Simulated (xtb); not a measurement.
xtb input (GFN1-xTB):

```bash
xtb mol.xyz --gfn 1 --sp --chrg 1 --uhf 0
```
mol.xyz:
```
4

F     -0.02225252     1.11779558    -0.29098290
O      0.18529947    -0.00260891     0.50398691
F     -0.07464433    -1.11750055    -0.28329124
H     -0.61032413     0.01821598     1.13657204
```

Output:

```
-----------------------------------------------------------
     |                   =====================                   |
     |                           x T B                           |
     |                   =====================                   |
     |                         S. Grimme                         |
     |          Mulliken Center for Theoretical Chemistry        |
     |                    University of Bonn                     |
      -----------------------------------------------------------

   xtb is free software: you can redistribute it and/or modify it under
   the terms of the GNU Lesser General Public License as published by
   the Free Software Foundation, either version 3 of the License, or
   (at your option) any later version.

   xtb is distributed in the hope that it will be useful,
   but WITHOUT ANY WARRANTY; without even the implied warranty of
   MERCHANTABILITY or FITNESS FOR A PARTICULAR PURPOSE.  See the
   GNU Lesser General Public License for more details.

   Cite this work as:
   * C. Bannwarth, E. Caldeweyher, S. Ehlert, A. Hansen, P. Pracht,
     J. Seibert, S. Spicher, S. Grimme, WIREs Comput. Mol. Sci., 2020, 11,
     e01493. DOI: 10.1002/wcms.1493

   for GFN2-xTB:
   * C. Bannwarth, S. Ehlert and S. Grimme., J. Chem. Theory Comput., 2019,
     15, 1652-1671. DOI: 10.1021/acs.jctc.8b01176
   for GFN1-xTB:
   * S. Grimme, C. Bannwarth, P. Shushkov, J. Chem. Theory Comput., 2017,
     13, 1989-2009. DOI: 10.1021/acs.jctc.7b00118
   for GFN0-xTB:
   * P. Pracht, E. Caldeweyher, S. Ehlert, S. Grimme, ChemRxiv, 2019, preprint.
     DOI: 10.26434/chemrxiv.8326202.v1
   for GFN-FF:
   * S. Spicher and S. Grimme, Angew. Chem. Int. Ed., 2020, 59, 15665-15673.
     DOI: 10.1002/anie.202004239

   for ALPB and GBSA implicit solvation:
   * S. Ehlert, M. Stahn, S. Spicher, S. Grimme, J. Chem. Theory Comput.,
     2021, 17, 4250-4261. DOI: 10.1021/acs.jctc.1c00471

   for ddCOSMO and CPCM-X implicit solvation:
   * M. Stahn, S. Ehlert, S. Grimme, J. Phys. Chem. A,
     2023, XX, XXXX-XXXX. DOI: 10.1021/acs.jpca.3c04382

   for DFT-D4:
   * E. Caldeweyher, C. Bannwarth and S. Grimme, J. Chem. Phys., 2017,
     147, 034112. DOI: 10.1063/1.4993215
   * E. Caldeweyher, S. Ehlert, A. Hansen, H. Neugebauer, S. Spicher,
     C. Bannwarth and S. Grimme, J. Chem. Phys., 2019, 150, 154122.
     DOI: 10.1063/1.5090222
   * E. Caldeweyher, J.-M. Mewes, S. Ehlert and S. Grimme, Phys. Chem. Chem. Phys.
     2020, 22, 8499-8512. DOI: 10.1039/D0CP00502A

   for sTDA-xTB:
   * S. Grimme and C. Bannwarth, J. Chem. Phys., 2016, 145, 054103.
     DOI: 10.1063/1.4959605

   in the mass-spec context:
   * V. Asgeirsson, C. Bauer and S. Grimme, Chem. Sci., 2017, 8, 4879.
     DOI: 10.1039/c7sc00601b
   * J. Koopman and S. Grimme, ACS Omega 2019, 4, 12, 15120-15133.
     DOI: 10.1021/acsomega.9b02011

   for metadynamics refer to:
   * S. Grimme, J. Chem. Theory Comput., 2019, 155, 2847-2862
     DOI: 10.1021/acs.jctc.9b00143

   for SPH calculations refer to:
   * S. Spicher and S. Grimme, J. Chem. Theory Comput., 2021, 17, 1701-1714
     DOI: 10.1021/acs.jctc.0c01306

   for ONIOM refer to:
   * C. Plett, A. Katbashev, S. Ehlert, S. Grimme, M. Bursch,
     Phys. Chem. Chem. Phys., 2023, 25, 17860-17868. DOI: 10.1039/D3CP02178E

   for DIPRO refer to:
   * J. Kohn, N. Gildemeister, S. Grimme, D. Fazzi, A. Hansen,
     J. Chem. Phys., 2023, just accepted.

   for PTB refer to:
   * S. Grimme, M. Mueller, A. Hansen, J. Chem. Phys., 2023, 158, 124111.
     DOI: 10.1063/5.0137838

   with help from (in alphabetical order)
   P. Atkinson, C. Bannwarth, F. Bohle, G. Brandenburg, E. Caldeweyher
   M. Checinski, S. Dohm, S. Ehlert, S. Ehrlich, I. Gerasimov, C. Hölzer
   A. Katbashev, J. Kohn, J. Koopman, C. Lavigne, S. Lehtola, F. März, M. Müller,
   F. Musil, H. Neugebauer, J. Pisarek, C. Plett, P. Pracht, F. Pultar,
   J. Seibert, P. Shushkov, S. Spicher, M. Stahn, M. Steiner, T. Strunk,
   J. Stückrath, T. Rose, and J. Unsleber

   ID    Z sym.   atoms
    1    9 F      1, 3
    2    8 O      2
    3    1 H      4

           -------------------------------------------------
          |                Calculation Setup                |
           -------------------------------------------------

           -------------------------------------------------
          |                 G F N 1 - x T B                 |
           -------------------------------------------------

        Reference                      10.1021/acs.jctc.7b00118
      * Hamiltonian:
        H0-scaling (s, p, d)           1.850000    2.250000    2.000000
        zeta-weighting                 0.000000
      * Dispersion:
        s8                             2.400000
        a1                             0.630000
        a2                             5.000000
        s9                             0.000000
      * Repulsion:
        kExp                           1.500000
        rExp                           1.000000
      * Coulomb:
        alpha                          2.000000
        third order                    atomic
        anisotropic                    false
      * Halogen bond correction:
        rad-scale                      1.300000
        damping                        0.440000

          ...................................................
          :                      SETUP                      :
          :.................................................:
          :  # basis functions                  14          :
          :  # atomic orbitals                  14          :
          :  # shells                            8          :
          :  # electrons                        20          :
          :  # halogen bonds                     0          :
          :  max. iterations                   250          :
          :  Hamiltonian                  GFN1-xTB          :
          :  restarted?                      false          :
          :  GBSA solvation                  false          :
          :  PC potential                    false          :
          :  electronic temp.          300.0000000     K    :
          :  accuracy                    1.0000000          :
          :  -> integral cutoff          0.2500000E+02      :
          :  -> integral neglect         0.1000000E-07      :
          :  -> SCF convergence          0.1000000E-05 Eh   :
          :  -> wf. convergence          0.2000000E-04 e    :
          :  Broyden damping             0.4000000          :
          :  net charge                          1          :
          :  unpaired electrons                  0          :
          ...................................................

 iter      E             dE          RMSdq      gap      omega  full diag
   1    -14.6358707 -0.146359E+02  0.267E+00    7.06       0.0  T
   2    -14.6571495 -0.212787E-01  0.164E+00    6.75       1.0  T
   3    -14.6589963 -0.184684E-02  0.861E-01    6.83       1.0  T
   4    -14.6590962 -0.998761E-04  0.911E-02    6.83       1.0  T
   5    -14.6591044 -0.817773E-05  0.175E-02    6.83       2.9  T
   6    -14.6591055 -0.116209E-05  0.198E-04    6.83     252.8  T
   7    -14.6591055 -0.141071E-09  0.192E-05    6.83    2605.4  T
   8    -14.6591055 -0.568434E-13  0.814E-07    6.83   61458.3  T

   *** convergence criteria satisfied after 8 iterations ***

         #    Occupation            Energy/Eh            Energy/eV
      -------------------------------------------------------------
         1        2.0000           -1.3463150             -36.6351
       ...           ...                  ...                  ...
         4        2.0000           -1.1170434             -30.3963
         5        2.0000           -1.0868513             -29.5747
         6        2.0000           -1.0837205             -29.4895
         7        2.0000           -0.9680647             -26.3424
         8        2.0000           -0.9613054             -26.1585
         9        2.0000           -0.9586412             -26.0860
        10        2.0000           -0.9267658             -25.2186 (HOMO)
        11                         -0.6757209             -18.3873 (LUMO)
        12                         -0.6446608             -17.5421
        13                         -0.4994576             -13.5909
        14                         -0.1489907              -4.0542
      -------------------------------------------------------------
                  HL-Gap            0.2510449 Eh            6.8313 eV
             Fermi-level           -0.8012434 Eh          -21.8029 eV

 SCC (total)                   0 d,  0 h,  0 min,  0.004 sec
 SCC setup                      ...        0 min,  0.000 sec (  2.949%)
 Dispersion                     ...        0 min,  0.000 sec (  1.217%)
 classical contributions        ...        0 min,  0.000 sec (  1.485%)
 integral evaluation            ...        0 min,  0.001 sec ( 16.304%)
 iterations                     ...        0 min,  0.002 sec ( 49.878%)
 molecular gradient             ...        0 min,  0.001 sec ( 23.242%)
 printout                       ...        0 min,  0.000 sec (  4.296%)

         :::::::::::::::::::::::::::::::::::::::::::::::::::::
         ::                     SUMMARY                     ::
         :::::::::::::::::::::::::::::::::::::::::::::::::::::
         :: total energy             -14.646409876497 Eh    ::
         :: gradient norm              0.045277400758 Eh/a0 ::
         :: HOMO-LUMO gap              6.831279633152 eV    ::
         ::.................................................::
         :: SCC energy               -14.659105530734 Eh    ::
         :: -> electrostatic           0.187346802696 Eh    ::
         :: repulsion energy           0.013036808355 Eh    ::
         :: dispersion energy         -0.000341154118 Eh    ::
         :: halogen bond corr.         0.000000000000 Eh    ::
         :: add. restraining           0.000000000000 Eh    ::
         :: total charge               1.000000000000 e     ::
         :::::::::::::::::::::::::::::::::::::::::::::::::::::

           -------------------------------------------------
          |                Property Printout                |
           -------------------------------------------------

    * Orbital Energies and Occupations

         #    Occupation            Energy/Eh            Energy/eV
      -------------------------------------------------------------
         1        2.0000           -1.3463150             -36.6351
         2        2.0000           -1.3147733             -35.7768
         3        2.0000           -1.2248607             -33.3302
         4        2.0000           -1.1170434             -30.3963
         5        2.0000           -1.0868513             -29.5747
         6        2.0000           -1.0837205             -29.4895
         7        2.0000           -0.9680647             -26.3424
         8        2.0000           -0.9613054             -26.1585
         9        2.0000           -0.9586412             -26.0860
        10        2.0000           -0.9267658             -25.2186 (HOMO)
        11                         -0.6757209             -18.3873 (LUMO)
        12                         -0.6446608             -17.5421
        13                         -0.4994576             -13.5909
        14                         -0.1489907              -4.0542
      -------------------------------------------------------------
                  HL-Gap            0.2510449 Eh            6.8313 eV
             Fermi-level           -0.8012434 Eh          -21.8029 eV

  Mulliken/CM5 charges         n(s)   n(p)   n(d)
     1F     0.14977  0.15559   1.857  4.993  0.000
     2O     0.16049 -0.00866   1.745  4.095  0.000
     3F     0.14977  0.15559   1.857  4.993  0.000
     4H     0.53997  0.69748   0.460  0.000  0.000
Note: The following floating-point exceptions are signalling: IEEE_DENORMAL
normal termination of xtb

Wiberg/Mayer (AO) data.
largest (>0.10) Wiberg bond orders for each atom

 ---------------------------------------------------------------------------
     #   Z sym  total        # sym  WBO       # sym  WBO       # sym  WBO
 ---------------------------------------------------------------------------
     1   9 F    1.106 --     2 O    0.978     3 F    0.106
     2   8 O    2.635 --     3 F    0.978     1 F    0.978     4 H    0.680
     3   9 F    1.106 --     2 O    0.978     1 F    0.106
     4   1 H    0.723 --     2 O    0.680
 ---------------------------------------------------------------------------

Topologies differ in total number of bonds
Writing topology from bond orders to xtbtopo.mol

 dipole moment from electron density (au)
     X       Y       Z
  -0.7404   0.0218   1.2805  total (Debye):    3.760

           -------------------------------------------------
          | TOTAL ENERGY              -14.646409876497 Eh   |
          | GRADIENT NORM               0.045277400758 Eh/α |
          | HOMO-LUMO GAP               6.831279633152 eV   |
           -------------------------------------------------

------------------------------------------------------------------------
------------------------------------------------------------------------
 total:
 SCF:
```
